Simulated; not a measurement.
**C2H3NS: one molecule under many settings**

Aim: run C2H3NS under a spread of inputs, and see what each costs and gives.

Program: an electronic-structure code, Gaussian basis. Level of theory: the settings change from run to run. These are calculated values, not measurements.

**1. The molecule**

The structure was relaxed beforehand with PBE0-D4 in a triple-zeta def2 set.

SMILES `N=C1CS1`, 7 atoms, charge 0, spin multiplicity 1.

Atoms are counted from 1 here; the program's logs count them from 0.

Bond lengths: N1–C2 1.249 Å, N1–H5 1.020 Å, C2–C3 1.457 Å, C2–S4 1.729 Å, C3–S4 1.845 Å, C3–H6 1.086 Å, C3–H7 1.086 Å. Angles: C2–N1–H5 110.7°, N1–C2–C3 149.7°, N1–C2–S4 140.1°, C3–C2–S4 70.2°, C2–C3–S4 61.8°, C2–C3–H6 118.7°, C2–C3–H7 118.7°, S4–C3–H6 115.5°, S4–C3–H7 115.5°, H6–C3–H7 115.5°, C2–S4–C3 48.0°.

**2. BLYP/6-31G**

Options: atoms shaken by 0.15 Å, density fitting with cc-pVTZ-jkfit, the search for lower states set to full.

in.yaml reads:

```yaml
crystal:
  periodic: [false, false, false]
  atoms:
    - {symbol: N, position_ang: [-1.416669, 0.112361, -0.961227]}
    - {symbol: C, position_ang: [-0.481575, 0.091458, -0.469162]}
    - {symbol: C, position_ang: [0.682514, -0.316391, 0.325323]}
    - {symbol: S, position_ang: [-0.331800, -1.451059, 0.402559]}
    - {symbol: H, position_ang: [-1.197079, 1.712415, -1.454644]}
    - {symbol: H, position_ang: [1.549093, -0.377318, -0.338736]}
    - {symbol: H, position_ang: [0.828749, 0.001465, 1.388982]}
basis:
  gaussian: {orbitals: 6-31G, fitting: {mean_field: cc-pVTZ-jkfit}}
hamiltonian: {xc: {name: BLYP}}
scf: {lower_state_search: full}
output: {forces: true}
```

Launch:

```bash
$ dft run in.yaml --threads 2 --pin off --events-out ev --progress --plain --max-ram 4352MiB
```

Log (excerpt; [...] marks lines left out):

```text
Functional definition: BLYP
  name "BLYP"
  cite "Becke, Phys. Rev. A 38, 3098 (1988) doi:10.1103/PhysRevA.38.3098"
  cite "Lee, Yang & Parr, Phys. Rev. B 37, 785 (1988) doi:10.1103/PhysRevB.37.785"
[...]
448 factors; integrals over basis functions are off by at most 2.9e-3 eV
[...]
mean field -14434.14246931 eV, -530.4449519340 hartree, gradient 1.0e-5 eV, S^2 0.000000; 0 other end points of the search recorded, 0 dependent functions left out
[...]
reference -14434.14274964 eV, -530.4449622360 hartree; 19, 19 occupied and 27, 27 virtual orbitals, 448 factors
Total energy: -14434.14274964 eV, -530.4449622360 hartree
Atom 0 at    -1.416669     0.112361    -0.961227 Å, force   -23.563587     6.534446   -15.052066 eV/Å
Atom 1 at    -0.481575     0.091458    -0.469162 Å, force    22.246396     0.222351    12.374224 eV/Å
Atom 2 at     0.682514    -0.316391     0.325323 Å, force     8.790928    10.557137     0.098258 eV/Å
Atom 3 at    -0.331800    -1.451059     0.402559 Å, force    -8.476090   -17.762310     3.339437 eV/Å
Atom 4 at    -1.197079     1.712415    -1.454644 Å, force    -0.839032    -1.450600    -0.031165 eV/Å
Atom 5 at     1.549093    -0.377318    -0.338736 Å, force     0.781727     0.180164     0.459463 eV/Å
Atom 6 at     0.828749     0.001465     1.388982 Å, force     1.059657     1.718812    -1.188152 eV/Å
Dipole moment:     0.577973     0.190600     0.220328 e Å
```

Run time: 0.65 s. Hardware: 2 threads of Arm Neoverse V1, shared host.

Largest force 28.714 eV/Å, dipole 3.11 D.

**3. B97M-V/6-31G**

Options: charge -1, multiplicity 2, the search for lower states set to light.

in.yaml reads:

```yaml
crystal:
  periodic: [false, false, false]
  atoms:
    - {symbol: N, position_ang: [-1.383938, 0.467351, -0.889753]}
    - {symbol: C, position_ang: [-0.521432, -0.156586, -0.236674]}
    - {symbol: C, position_ang: [0.766165, -0.181488, 0.445473]}
    - {symbol: S, position_ang: [-0.236261, -1.730277, 0.421036]}
    - {symbol: H, position_ang: [-1.089949, 1.431126, -1.047192]}
    - {symbol: H, position_ang: [1.672939, -0.201843, -0.151778]}
    - {symbol: H, position_ang: [0.853676, 0.303717, 1.413087]}
basis:
  gaussian: {orbitals: 6-31G}
total_charge: -1
magnetization: {spin_polarized: true, initial_magnetization: 1}
hamiltonian: {xc: {name: B97M-V}}
scf: {lower_state_search: light}
output: {forces: true}
```

Same command.

Log (excerpt; [...] marks lines left out):

```text
Functional definition: B97M-V
  name "B97M-V"
  cite "Mardirossian & Head-Gordon, J. Chem. Phys. 142, 074111 (2015) doi:10.1063/1.4907719"
  cite "Becke, J. Chem. Phys. 107, 8554 (1997) doi:10.1063/1.475007"
  cite "Vydrov & Van Voorhis, J. Chem. Phys. 133, 244103 (2010) doi:10.1063/1.3521275"
  # Of w^i u^j: cxij and so on, Table III.
[...]
  gx(w, u) = cx00 + cx01*u + cx02*u^2 + (cx10 + cx11*u)*w
  gss(w, u) = css00 + css02*u^2 + css10*w + (css32*w^3 + css42*w^4)*u^2
  gos(w, u) = cos00 + cos01*u + cos03*u^3 + cos10*w + cos32*w^3*u^2
[...]
      + integral(e_c_pw_mod_opposite_spin*gos(b97_w_opposite, b97_u_opposite)) + vv10(b, c)
622 factors; integrals over basis functions are off by at most 2.3e-4 eV
[...]
mean field -14438.91941527 eV, -530.6205014601 hartree, gradient 5.2e-6 eV, S^2 0.752683; 3 other end points of the search recorded, 0 dependent functions left out
[...]
reference -14438.91945118 eV, -530.6205027796 hartree; 20, 19 occupied and 26, 27 virtual orbitals, 622 factors
Total energy: -14438.91945118 eV, -530.6205027796 hartree
Atom 0 at    -1.383938     0.467351    -0.889753 Å, force    -2.701893     1.414339    -1.671293 eV/Å
Atom 1 at    -0.521432    -0.156586    -0.236674 Å, force     2.621570    -0.716551     0.119616 eV/Å
Atom 2 at     0.766165    -0.181488     0.445473 Å, force     2.015471     4.006415    -0.184277 eV/Å
Atom 3 at    -0.236261    -1.730277     0.421036 Å, force    -2.509660    -6.627971     0.885252 eV/Å
Atom 4 at    -1.089949     1.431126    -1.047192 Å, force     0.003343     1.099164     0.247028 eV/Å
Atom 5 at     1.672939    -0.201843    -0.151778 Å, force     0.097157    -0.152772     0.158633 eV/Å
Atom 6 at     0.853676     0.303717     1.413087 Å, force     0.474012     0.977376     0.445042 eV/Å
Dipole moment:     0.420152     0.326837     0.058790 e Å
```

It took 14 s on 2 threads of Arm Neoverse V1, shared host.

Largest force 7.142 eV/Å, ⟨S²⟩ 0.753.

**4. wPBEh/6-31G***

Set apart from the defaults: atoms shaken by 0.08 Å, finite nuclei, the search for lower states set to off.

in.yaml reads:

```yaml
crystal:
  periodic: [false, false, false]
  atoms:
    - {symbol: N, position_ang: [-1.307389, 0.364329, -0.978717]}
    - {symbol: C, position_ang: [-0.594947, -0.149158, -0.231777]}
    - {symbol: C, position_ang: [0.858115, -0.116097, 0.557166]}
    - {symbol: S, position_ang: [-0.275413, -1.818429, 0.365638]}
    - {symbol: H, position_ang: [-1.290129, 1.315256, -1.048162]}
    - {symbol: H, position_ang: [1.584872, -0.134241, -0.145109]}
    - {symbol: H, position_ang: [0.944286, 0.238299, 1.539870]}
basis:
  gaussian: {orbitals: "6-31G*", nuclear_model: gaussian}
hamiltonian: {xc: {name: wPBEh}}
scf: {lower_state_search: off}
```

Same command.

Log (excerpt; [...] marks lines left out):

```text
Functional definition: wPBEh
  name "wPBEh"
  cite "Heyd, Scuseria & Ernzerhof, J. Chem. Phys. 118, 8207 (2003) doi:10.1063/1.1564060"
  cite "Krukau, Vydrov, Izmaylov & Scuseria, J. Chem. Phys. 125, 224106 (2006) doi:10.1063/1.2404663"
  cite "Heyd & Scuseria, J. Chem. Phys. 120, 7274 (2004) doi:10.1063/1.1668634"
  cite "Ernzerhof & Perdew, J. Chem. Phys. 109, 3313 (1998) doi:10.1063/1.476928"
  cite "Perdew, Burke & Ernzerhof, Phys. Rev. Lett. 77, 3865 (1996) doi:10.1103/PhysRevLett.77.3865"
  parent pbe
[...]
688 factors; integrals over basis functions are off by at most 8.3e-4 eV
80 factors; integrals over basis functions are off by at most 2.8e-7 eV
[...]
mean field -14437.49057461 eV, -530.5679925342 hartree, gradient 3.8e-6 eV, S^2 0.000000; 0 other end points of the search recorded, 0 dependent functions left out
reference -14437.49059976 eV, -530.5679934587 hartree; 19, 19 occupied and 51, 51 virtual orbitals, 688 factors
Total energy: -14437.49059976 eV, -530.5679934587 hartree
Checks for a lower state left out: stability, starts, cluster_reference, orbital_swaps, neighbouring_geometries, increment
```

Wall time 0.8 s (2 threads of Arm Neoverse V1, shared host).

**5. B2PLYP/x2c-TZVPPall**

Options: atoms shaken by 0.03 Å.

in.yaml reads:

```yaml
crystal:
  periodic: [false, false, false]
  atoms:
    - {symbol: N, position_ang: [-1.403006, 0.417040, -0.880244]}
    - {symbol: C, position_ang: [-0.470420, -0.153207, -0.235361]}
    - {symbol: C, position_ang: [0.798145, -0.206296, 0.453030]}
    - {symbol: S, position_ang: [-0.230558, -1.747237, 0.397451]}
    - {symbol: H, position_ang: [-1.108106, 1.392228, -1.040753]}
    - {symbol: H, position_ang: [1.674031, -0.199689, -0.130257]}
    - {symbol: H, position_ang: [0.863753, 0.286119, 1.421466]}
basis:
  gaussian: {orbitals: x2c-TZVPPall}
hamiltonian: {xc: {name: B2PLYP}}
output: {forces: true}
```

Launched as before.

Log (excerpt; [...] marks lines left out):

```text
Functional definition: B2PLYP
  name "B2PLYP"
  cite "Grimme, J. Chem. Phys. 124, 034108 (2006) doi:10.1063/1.2148954"
  cite "Becke, Phys. Rev. A 38, 3098 (1988) doi:10.1103/PhysRevA.38.3098"
  cite "Lee, Yang & Parr, Phys. Rev. B 37, 785 (1988) doi:10.1103/PhysRevB.37.785"
[...]
1068 factors; integrals over basis functions are off by at most 8.1e-4 eV
[...]
mean field -14466.85892681 eV, -531.6472595712 hartree, gradient 4.1e-6 eV, S^2 0.000000; 0 other end points of the search recorded, 0 dependent functions left out
8 core orbitals not correlated: weight in the atoms' cores, before any rotation towards them, 1.000 or more for the frozen orbitals, at most 0.000 for the correlated occupied ones
reference -14466.85906657 eV, -531.6472647071 hartree; 11, 11 occupied and 158, 158 virtual orbitals, 1068 factors
second order -23.42294023 eV of doubles, -0.00000000 eV of singles
[...]
Total energy: -14473.18326043 eV, -531.8796745448 hartree
Relativity: scalar
Atom 0 at    -1.403006     0.417040    -0.880244 Å, force     1.113426     0.590609     0.287789 eV/Å
Atom 1 at    -0.470420    -0.153207    -0.235361 Å, force    -1.458796    -0.240731    -0.533169 eV/Å
Atom 2 at     0.798145    -0.206296     0.453030 Å, force    -0.595957     0.595642     0.793438 eV/Å
Atom 3 at    -0.230558    -1.747237     0.397451 Å, force     0.200994    -0.422926     0.188547 eV/Å
Atom 4 at    -1.108106     1.392228    -1.040753 Å, force    -0.315972    -0.262616    -0.047297 eV/Å
Atom 5 at     1.674031    -0.199689    -0.130257 Å, force     0.998050    -0.107271    -0.541864 eV/Å
Atom 6 at     0.863753     0.286119     1.421466 Å, force     0.058255    -0.152706    -0.147444 eV/Å
Dipole moment:     0.517402     0.304577     0.172474 e Å
```

It took 11 s on 2 threads of Arm Neoverse V1, shared host; peak memory 0.55 GiB.

Largest force 1.572 eV/Å, dipole 3.00 D.

**6. B2GP-PLYP/aug-pcseg-2**

Set apart from the defaults: charge +1, multiplicity 2, coordinates scaled by 1.25, relativity set to scalar.

in.yaml reads:

```yaml
crystal:
  periodic: [false, false, false]
  atoms:
    - {symbol: N, position_ang: [-1.729922, 0.584188, -1.112191]}
    - {symbol: C, position_ang: [-0.651790, -0.195732, -0.295842]}
    - {symbol: C, position_ang: [0.957707, -0.226860, 0.556841]}
    - {symbol: S, position_ang: [-0.295327, -2.162847, 0.526295]}
    - {symbol: H, position_ang: [-1.362436, 1.788907, -1.308990]}
    - {symbol: H, position_ang: [2.091173, -0.252303, -0.189722]}
    - {symbol: H, position_ang: [1.067095, 0.379646, 1.766359]}
basis:
  gaussian: {orbitals: aug-pcseg-2}
total_charge: 1
magnetization: {spin_polarized: true, initial_magnetization: 1}
hamiltonian: {xc: {name: B2GP-PLYP}, pseudopotentials: {relativity: scalar}}
```

The command is unchanged.

Log (excerpt; [...] marks lines left out):

```text
Functional definition: B2GP-PLYP
  name "B2GP-PLYP"
  cite "Karton, Tarnopolsky, Lamère, Schatz & Martin, J. Phys. Chem. A 112, 12868 (2008) doi:10.1021/jp801805p"
  cite "Becke, Phys. Rev. A 38, 3098 (1988) doi:10.1103/PhysRevA.38.3098"
  cite "Lee, Yang & Parr, Phys. Rev. B 37, 785 (1988) doi:10.1103/PhysRevB.37.785"
[...]
1588 factors; integrals over basis functions are off by at most 6.3e-4 eV
[...]
mean field -14443.31097201 eV, -530.7818881937 hartree, gradient 3.4e-6 eV, S^2 1.511303; 6 other end points of the search recorded, 0 dependent functions left out
8 core orbitals not correlated: weight in the atoms' cores, before any rotation towards them, 1.000 or more for the frozen orbitals, at most 0.000 for the correlated occupied ones
reference -14443.31110557 eV, -530.7818931017 hartree; 11, 10 occupied and 238, 239 virtual orbitals, 1588 factors
second order -20.77661309 eV of doubles, -0.00000000 eV of singles
Total energy: -14450.79068628 eV, -531.0567626230 hartree
Relativity: scalar
```

Run time: 79 s. Hardware: 2 threads of Arm Neoverse V1, shared host; peak memory 1.1 GiB.

⟨S²⟩ 1.511. The spin excess of 0.76 shows a contaminated determinant.

**7. PBE0-DH/6-31++G****

in.yaml reads:

```yaml
crystal:
  periodic: [false, false, false]
  atoms:
    - {symbol: N, position_ang: [-1.383938, 0.467351, -0.889753]}
    - {symbol: C, position_ang: [-0.521432, -0.156586, -0.236674]}
    - {symbol: C, position_ang: [0.766165, -0.181488, 0.445473]}
    - {symbol: S, position_ang: [-0.236261, -1.730277, 0.421036]}
    - {symbol: H, position_ang: [-1.089949, 1.431126, -1.047192]}
    - {symbol: H, position_ang: [1.672939, -0.201843, -0.151778]}
    - {symbol: H, position_ang: [0.853676, 0.303717, 1.413087]}
basis:
  gaussian: {orbitals: "6-31++G**"}
hamiltonian: {xc: {name: PBE0-DH}}
```

Same command.

Log (excerpt; [...] marks lines left out):

```text
Functional definition: PBE0-DH
  name "PBE0-DH"
  cite "Brémond & Adamo, J. Chem. Phys. 135, 024106 (2011) doi:10.1063/1.3604569"
  cite "Perdew, Burke & Ernzerhof, Phys. Rev. Lett. 77, 3865 (1996) doi:10.1103/PhysRevLett.77.3865"
[...]
878 factors; integrals over basis functions are off by at most 8.9e-4 eV
[...]
mean field -14435.02317840 eV, -530.4773173961 hartree, gradient 2.5e-6 eV, S^2 0.000000; 0 other end points of the search recorded, 0 dependent functions left out
8 core orbitals not correlated: weight in the atoms' cores, before any rotation towards them, 1.000 or more for the frozen orbitals, at most 0.000 for the correlated occupied ones
reference -14435.02321584 eV, -530.4773187719 hartree; 11, 11 occupied and 79, 79 virtual orbitals, 878 factors
second order -19.36059020 eV of doubles, -0.00000000 eV of singles
Total energy: -14437.44328961 eV, -530.5662548427 hartree
```

Run time: 2.5 s. Hardware: 2 threads of Arm Neoverse V1, shared host.

**8. r2SCANh/ANO-RCC-VTZP**

Set apart from the defaults: multiplicity 3, restricted open-shell orbitals, finite nuclei, high accuracy.

in.yaml: that of step 7 with these lines changed.

```diff
@@ -11,3 +11,5 @@
 basis:
-  gaussian: {orbitals: "6-31++G**"}
-hamiltonian: {xc: {name: PBE0-DH}}
+  gaussian: {orbitals: ANO-RCC-VTZP, nuclear_model: gaussian}
+magnetization: {spin_polarized: false, initial_magnetization: 2}
+hamiltonian: {xc: {name: r2SCANh}}
+accuracy: high
```

Same command.

Log (excerpt; [...] marks lines left out):

```text
Functional definition: r2SCANh
  name "r2SCANh"
  cite "Bursch, Neugebauer, Ehlert & Grimme, J. Chem. Phys. 156, 134105 (2022) doi:10.1063/5.0086040"
  cite "Furness, Kaplan, Ning, Perdew & Sun, J. Phys. Chem. Lett. 11, 8208 (2020) doi:10.1021/acs.jpclett.0c02405"
  cite "Furness, Kaplan, Ning, Perdew & Sun, J. Phys. Chem. Lett. 11, 9248 (2020) doi:10.1021/acs.jpclett.0c03077"
  parent r2scan
[...]
3108 factors; integrals over basis functions are off by at most 3.4e-9 eV
[...]
mean field -14472.51074869 eV, -531.8549601944 hartree, gradient 7.1e-8 eV, S^2 2.000000; 16 other end points of the search recorded, 0 dependent functions left out
reference -14472.51075991 eV, -531.8549606067 hartree; 20, 18 occupied and 146, 148 virtual orbitals, 3108 factors
Total energy: -14472.51075991 eV, -531.8549606067 hartree
Relativity: scalar
```

Wall time 4.4 min (2 threads of Arm Neoverse V1, shared host); peak memory 1.2 GiB.

**9. revPBE0/ANO-RCC-VTZP**

Set apart from the defaults: unrestricted orbitals, relativity set to none.

in.yaml: that of step 8 with these lines changed.

```diff
@@ -11,5 +11,5 @@
 basis:
-  gaussian: {orbitals: ANO-RCC-VTZP, nuclear_model: gaussian}
-magnetization: {spin_polarized: false, initial_magnetization: 2}
-hamiltonian: {xc: {name: r2SCANh}}
-accuracy: high
+  gaussian: {orbitals: ANO-RCC-VTZP}
+magnetization: {spin_polarized: true, initial_magnetization: 0}
+hamiltonian: {xc: {name: revPBE0}, pseudopotentials: {relativity: none}}
+output: {forces: true}
```

Same command.

Log (excerpt; [...] marks lines left out):

```text
Functional definition: revPBE0
  name "revPBE0"
  cite "Zhang & Yang, Phys. Rev. Lett. 80, 890 (1998) doi:10.1103/PhysRevLett.80.890"
  cite "Adamo & Barone, J. Chem. Phys. 110, 6158 (1999) doi:10.1063/1.478522"
  cite "Perdew, Burke & Ernzerhof, Phys. Rev. Lett. 77, 3865 (1996) doi:10.1103/PhysRevLett.77.3865"
[...]
1206 factors; their error is unknown
[...]
mean field -14437.96286252 eV, -530.5853487951 hartree, gradient 3.1e-5 eV, S^2 0.000000; 0 other end points of the search recorded, 0 dependent functions left out
[...]
reference -14437.96291432 eV, -530.5853506985 hartree; 19, 19 occupied and 147, 147 virtual orbitals, 1206 factors
WARN: the results are in doubt because the basis set is contracted for relativity, which is off
Total energy: -14437.96291432 eV, -530.5853506985 hartree
Atom 0 at    -1.383938     0.467351    -0.889753 Å, force    -0.168432     0.149095    -0.136418 eV/Å
Atom 1 at    -0.521432    -0.156586    -0.236674 Å, force     0.044314    -0.026896     0.032086 eV/Å
Atom 2 at     0.766165    -0.181488     0.445473 Å, force     0.158868     0.074558     0.058985 eV/Å
Atom 3 at    -0.236261    -1.730277     0.421036 Å, force    -0.027277    -0.162435     0.038137 eV/Å
Atom 4 at    -1.089949     1.431126    -1.047192 Å, force    -0.004892    -0.027947     0.006452 eV/Å
Atom 5 at     1.672939    -0.201843    -0.151778 Å, force    -0.006227    -0.000163     0.009791 eV/Å
Atom 6 at     0.853676     0.303717     1.413087 Å, force     0.003646    -0.006213    -0.009033 eV/Å
Dipole moment:     0.507045     0.291319     0.171336 e Å
In doubt: the basis set is contracted for relativity, which is off
```

Wall time 9.5 s (2 threads of Arm Neoverse V1, shared host); peak memory 0.49 GiB.

Largest force 0.263 eV/Å, dipole 2.93 D, ⟨S²⟩ 0.000. The log holds a warning on this run.

**10. SPW92/STO-3G**

Options: unrestricted orbitals, the search for lower states set to full.

in.yaml: that of step 9 with these lines changed.

```diff
@@ -11,5 +11,5 @@
 basis:
-  gaussian: {orbitals: ANO-RCC-VTZP}
+  gaussian: {orbitals: STO-3G}
 magnetization: {spin_polarized: true, initial_magnetization: 0}
-hamiltonian: {xc: {name: revPBE0}, pseudopotentials: {relativity: none}}
-output: {forces: true}
+hamiltonian: {xc: {name: SPW92}}
+scf: {lower_state_search: full}
```

Launched as before.

Log:

```text
Functional definition: SPW92
  name "SPW92"
  cite "Dirac, Proc. Camb. Phil. Soc. 26, 376 (1930) doi:10.1017/S0305004100016108"
  cite "Slater, Phys. Rev. 81, 385 (1951) doi:10.1103/PhysRev.81.385"
  cite "Perdew & Wang, Phys. Rev. B 45, 13244 (1992) doi:10.1103/PhysRevB.45.13244"
  exchange = slater_x
  correlation = pw_c
346 factors; integrals over basis functions are off by at most 4.3e-5 eV
mean field evaluation 1: about -14208.6359 eV, gradient 1.8e1 eV
mean field evaluation 2: about -14208.5543 eV, gradient 1.8e1 eV
mean field evaluation 4: about -14210.5470 eV, gradient 5.7e0 eV
mean field evaluation 8: about -14210.7355 eV, gradient 1.9e-2 eV
mean field -14210.73436552 eV, -522.2348555512 hartree, gradient 2.6e-5 eV, S^2 0.000000; 0 other end points of the search recorded, 0 dependent functions left out
reference -14210.73438237 eV, -522.2348561704 hartree; 19, 19 occupied and 8, 8 virtual orbitals, 346 factors
Total energy: -14210.73438237 eV, -522.2348561704 hartree
```

Wall time 0.4 s (2 threads of Arm Neoverse V1, shared host).

⟨S²⟩ 0.000.

**11. The runs in one table**

```tsv
level	charge	multiplicity	geometry	functions	energy (eV)	time
BLYP/6-31G	0	1	shaken	46	-14434.143	0.65 s
B97M-V/6-31G	-1	2	relaxed	46	-14438.919	14 s
wPBEh/6-31G*	0	1	shaken	70	-14437.491	0.8 s
B2PLYP/x2c-TZVPPall	0	1	shaken	177	-14473.183	11 s
B2GP-PLYP/aug-pcseg-2	1	2	scaled	257	-14450.791	79 s
PBE0-DH/6-31++G**	0	1	relaxed	98	-14437.443	2.5 s
r2SCANh/ANO-RCC-VTZP	0	3	relaxed	166	-14472.511	4.4 min
revPBE0/ANO-RCC-VTZP	0	1	relaxed	166	-14437.963	9.5 s
SPW92/STO-3G	0	1	relaxed	27	-14210.734	0.4 s
```

**12. What came out**

| quantity | value |
| --- | --- |
| runs | 9 |
| quickest | SPW92/STO-3G, 0.4 s |
| slowest | r2SCANh/ANO-RCC-VTZP, 4.4 min |
| spread of total energies, same state and geometry | 227.2 eV |

What this shows: r2SCANh/ANO-RCC-VTZP took 663 times as long as SPW92/STO-3G. The jobs differ in tasks and options as well as level. The totals spread over 227 eV; they can't be compared across methods or bases.
